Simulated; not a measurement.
**BSiHF (doublet): from a generated start to a stationary point**

Aim: relax a generated start of BSiHF (doublet) and see which bonds hold.

Method: UKS PBE0/def2-TZVP; program: unnamed code, Gaussian basis.

## (1) Starting geometry

4 atoms, charge 0, spin multiplicity 2.

Atoms are counted from 1 here; the program's logs count them from 0.

Bond lengths: B1–Si2 1.785 Å, B1–H4 1.160 Å, Si2–F3 1.630 Å. Angles: Si2–B1–H4 136.3°, B1–Si2–F3 150.2°.

As a file:

```
B    -1.8836   -0.0742   -0.0012
Si   -0.1244    0.2300    0.0018
F     1.4067   -0.3281   -0.0021
H    -2.8462    0.5727    0.0036
```

The start was built by rule and, where that kept it together, relaxed with GFN2-xTB. Sticks and bond lists go by distance. 

## (2) Relaxation

Input file in.yaml:

```yaml
crystal:
  periodic: [false, false, false]
  atoms:
    - {symbol: B, position_ang: [-1.883604, -0.074206, -0.001214]}
    - {symbol: Si, position_ang: [-0.124386, 0.229958, 0.001775]}
    - {symbol: F, position_ang: [1.406746, -0.328105, -0.002122]}
    - {symbol: H, position_ang: [-2.846236, 0.572668, 0.003574]}
basis:
  gaussian: {orbitals: def2-TZVP}
magnetization: {spin_polarized: true, initial_magnetization: 1}
hamiltonian: {xc: pbe0}
relax: {f_tol: 0.004, max_steps: 80}
```

Command:

```console
$ dft run in.yaml --threads 1 --pin off --events-out ev --progress --plain --max-ram 2176MiB
```

Standard output:

```text
Functional definition: PBE0
  name "PBE0"
  cite "Adamo & Barone, J. Chem. Phys. 110, 6158 (1999) doi:10.1063/1.478522"
  cite "Perdew, Burke & Ernzerhof, Phys. Rev. Lett. 77, 3865 (1996) doi:10.1103/PhysRevLett.77.3865"
  parent pbe
  parameter a = 0.25
  parameter kappa = 0.804
  parameter beta = 0.06672455060314922
  exchange = (1 - a)*pbe_x(kappa = kappa, mu = beta*pi^2/3) + a*exact_x
  correlation = pbe_c(beta = beta)
637 factors; their error is unknown
mean field evaluation 1: about -11274.8039 eV, gradient 2.7e1 eV
mean field evaluation 2: about -11269.4990 eV, gradient 3.9e1 eV
mean field evaluation 4: about -11278.6202 eV, gradient 3.9e0 eV
mean field evaluation 8: about -11278.7549 eV, gradient 1.1e-1 eV
mean field evaluation 16: about -11278.7550 eV, gradient 8.4e-3 eV
mean field evaluation 32: about -11278.7559 eV, gradient 2.9e-5 eV
mean field -11278.75589398 eV, -414.4866340883 hartree, gradient 4.3e-7 eV, S^2 0.799162; 3 other end points of the search recorded, 0 dependent functions left out
the calculation of the forces begins
reference -11278.75592119 eV, -414.4866350882 hartree; 15, 14 occupied and 90, 91 virtual orbitals, 637 factors
relax step   1: F+E_penalty+E_count = -11278.75589398 eV  Δ(F+E_penalty+E_count) = +0.000e0 eV  max|allowed force component| = 2.332e0 eV/Å  Δτ_max = 0.0000 Å  (174 SCF iters, accepted)
these checks for a lower state are left out or cut short: starts, cluster_reference, orbital_swaps, neighbouring_geometries, increment
637 factors; their error is unknown
mean field evaluation 64: about -11278.9527 eV, gradient 7.5e-5 eV
mean field -11278.95269704 eV, -414.4938664676 hartree, gradient 3.6e-6 eV, S^2 0.808167; 0 other end points of the search recorded, 0 dependent functions left out
the calculation of the forces begins
reference -11278.95272455 eV, -414.4938674783 hartree; 15, 14 occupied and 90, 91 virtual orbitals, 637 factors
relax step   2: F+E_penalty+E_count = -11278.95269704 eV  Δ(F+E_penalty+E_count) = -1.968e-1 eV  max|allowed force component| = 1.784e0 eV/Å  Δτ_max = 0.0953 Å  (78 SCF iters, accepted)
these checks for a lower state are left out or cut short: starts, cluster_reference, orbital_swaps, neighbouring_geometries, increment
637 factors; their error is unknown
mean field -11279.20467800 eV, -414.5031265970 hartree, gradient 3.4e-5 eV, S^2 0.920965; 0 other end points of the search recorded, 0 dependent functions left out
the calculation of the forces begins
reference -11279.20470641 eV, -414.5031276410 hartree; 15, 14 occupied and 90, 91 virtual orbitals, 637 factors
relax step   3: F+E_penalty+E_count = -11279.20467800 eV  Δ(F+E_penalty+E_count) = -2.520e-1 eV  max|allowed force component| = 8.669e-1 eV/Å  Δτ_max = 0.1948 Å  (76 SCF iters, accepted)
these checks for a lower state are left out or cut short: starts, cluster_reference, orbital_swaps, neighbouring_geometries, increment
637 factors; their error is unknown
mean field evaluation 96: about -11279.2419 eV, gradient 2.6e-5 eV
mean field -11279.24186007 eV, -414.5044930130 hartree, gradient 2.7e-5 eV, S^2 0.877360; 0 other end points of the search recorded, 0 dependent functions left out
the calculation of the forces begins
reference -11279.24188862 eV, -414.5044940620 hartree; 15, 14 occupied and 90, 91 virtual orbitals, 637 factors
relax step   4: F+E_penalty+E_count = -11279.24186007 eV  Δ(F+E_penalty+E_count) = -3.718e-2 eV  max|allowed force component| = 1.602e0 eV/Å  Δτ_max = 0.1861 Å  (66 SCF iters, accepted)
these checks for a lower state are left out or cut short: starts, cluster_reference, orbital_swaps, neighbouring_geometries, increment
637 factors; their error is unknown
mean field -11279.26478315 eV, -414.5053354205 hartree, gradient 1.7e-5 eV, S^2 0.826115; 0 other end points of the search recorded, 0 dependent functions left out
the calculation of the forces begins
reference -11279.26481152 eV, -414.5053364632 hartree; 15, 14 occupied and 90, 91 virtual orbitals, 637 factors
relax step   5: F+E_penalty+E_count = -11279.26478315 eV  Δ(F+E_penalty+E_count) = -2.292e-2 eV  max|allowed force component| = 8.125e-1 eV/Å  Δτ_max = 0.0679 Å  (64 SCF iters, accepted)
these checks for a lower state are left out or cut short: starts, cluster_reference, orbital_swaps, neighbouring_geometries, increment
637 factors; their error is unknown
mean field -11279.29452361 eV, -414.5064283621 hartree, gradient 2.5e-5 eV, S^2 0.827434; 0 other end points of the search recorded, 0 dependent functions left out
the calculation of the forces begins
reference -11279.29455200 eV, -414.5064294056 hartree; 15, 14 occupied and 90, 91 virtual orbitals, 637 factors
relax step   6: F+E_penalty+E_count = -11279.29452361 eV  Δ(F+E_penalty+E_count) = -2.974e-2 eV  max|allowed force component| = 1.465e-1 eV/Å  Δτ_max = 0.0372 Å  (54 SCF iters, accepted)
these checks for a lower state are left out or cut short: starts, cluster_reference, orbital_swaps, neighbouring_geometries, increment
637 factors; their error is unknown
mean field evaluation 128: about -11279.2951 eV, gradient 8.0e-4 eV
mean field -11279.29513981 eV, -414.5064510072 hartree, gradient 2.2e-5 eV, S^2 0.825245; 0 other end points of the search recorded, 0 dependent functions left out
the calculation of the forces begins
reference -11279.29516822 eV, -414.5064520511 hartree; 15, 14 occupied and 90, 91 virtual orbitals, 637 factors
relax step   7: F+E_penalty+E_count = -11279.29513981 eV  Δ(F+E_penalty+E_count) = -6.162e-4 eV  max|allowed force component| = 5.248e-2 eV/Å  Δτ_max = 0.0090 Å  (58 SCF iters, accepted)
these checks for a lower state are left out or cut short: starts, cluster_reference, orbital_swaps, neighbouring_geometries, increment
637 factors; their error is unknown
mean field -11279.29536837 eV, -414.5064594066 hartree, gradient 2.1e-5 eV, S^2 0.823950; 0 other end points of the search recorded, 0 dependent functions left out
the calculation of the forces begins
reference -11279.29539674 eV, -414.5064604491 hartree; 15, 14 occupied and 90, 91 virtual orbitals, 637 factors
relax step   8: F+E_penalty+E_count = -11279.29536837 eV  Δ(F+E_penalty+E_count) = -2.286e-4 eV  max|allowed force component| = 2.931e-2 eV/Å  Δτ_max = 0.0072 Å  (58 SCF iters, accepted)
these checks for a lower state are left out or cut short: starts, cluster_reference, orbital_swaps, neighbouring_geometries, increment
637 factors; their error is unknown
mean field -11279.29539185 eV, -414.5064602694 hartree, gradient 1.4e-5 eV, S^2 0.822712; 0 other end points of the search recorded, 0 dependent functions left out
the calculation of the forces begins
reference -11279.29542021 eV, -414.5064613118 hartree; 15, 14 occupied and 90, 91 virtual orbitals, 637 factors
relax step   9: F+E_penalty+E_count = -11279.29539185 eV  Δ(F+E_penalty+E_count) = -2.348e-5 eV  max|allowed force component| = 3.534e-3 eV/Å  Δτ_max = 0.0021 Å  (53 SCF iters, accepted)
637 factors; their error is unknown
mean field evaluation 160: about -11279.2223 eV, gradient 1.7e0 eV
mean field -11279.29539185 eV, -414.5064602694 hartree, gradient 1.4e-5 eV, S^2 0.822712; 5 other end points of the search recorded, 0 dependent functions left out
the calculation of the forces begins
reference -11279.29542021 eV, -414.5064613118 hartree; 15, 14 occupied and 90, 91 virtual orbitals, 637 factors
Total energy: -11279.29542021 eV, -414.5064613118 hartree
Atom 0 at    -1.738629     0.060736    -0.000100 Å, force    -0.001889     0.000129     0.000000 eV/Å
Atom 1 at     0.093130     0.653449     0.005192 Å, force     0.000430     0.000578     0.000005 eV/Å
Atom 2 at     1.104395    -0.602587    -0.004391 Å, force    -0.002075     0.000138     0.000000 eV/Å
Atom 3 at    -2.906376     0.288716     0.001311 Å, force     0.003534    -0.000844    -0.000005 eV/Å
Dipole moment:    -0.292796     0.028582     0.000128 e Å
```

Wall time 64 s (1 thread of Intel Xeon Platinum 8375C at 2.90GHz, shared host); peak memory 0.25 GiB.

The steps of the relaxation:

| step | energy from step 1 (eV) | largest force component (eV/Å) |
| --- | --- | --- |
| 1 | 0.0000 | 2.3315 |
| 2 | -0.1968 | 1.7836 |
| 3 | -0.4488 | 0.8669 |
| 4 | -0.4860 | 1.6017 |
| 5 | -0.5089 | 0.8125 |
| 6 | -0.5386 | 0.1465 |
| 7 | -0.5392 | 0.0525 |
| 8 | -0.5395 | 0.0293 |
| 9 | -0.5395 | 0.0035 |

Bond lengths before and after, largest changes first:

| bond | before (Å) | after (Å) | change (Å) |
| --- | --- | --- | --- |
| B1–Si2 | 1.785 | 1.925 | +0.140 |
| B1–H4 | 1.160 | 1.190 | +0.030 |
| Si2–F3 | 1.630 | 1.613 | -0.017 |

Mulliken charges at the end point, from the report:

| atom | value (e) |
| --- | --- |
| B1 | -0.07 |
| Si2 | 0.28 |
| F3 | -0.29 |
| H4 | 0.08 |

At the end: Bond lengths: B1–Si2 1.925 Å, B1–H4 1.190 Å, Si2–F3 1.613 Å. Angles: Si2–B1–H4 151.0°, B1–Si2–F3 110.9°.

## (3) What came out

| quantity | value |
| --- | --- |
| steps | 9 |
| energy gained | 0.539 eV |
| shift from the start (rms) | 0.359 Å |
| total energy | -11279.2954 eV |
| dipole moment | 1.41 D |
| ⟨S²⟩ | 0.823 |

The bonds of the start are those of the end. B1–Si2 went from 1.785 to 1.925 Å. No vibrations were run, so this is a stationary point, not a proven minimum, and this spin need not be the ground state's.
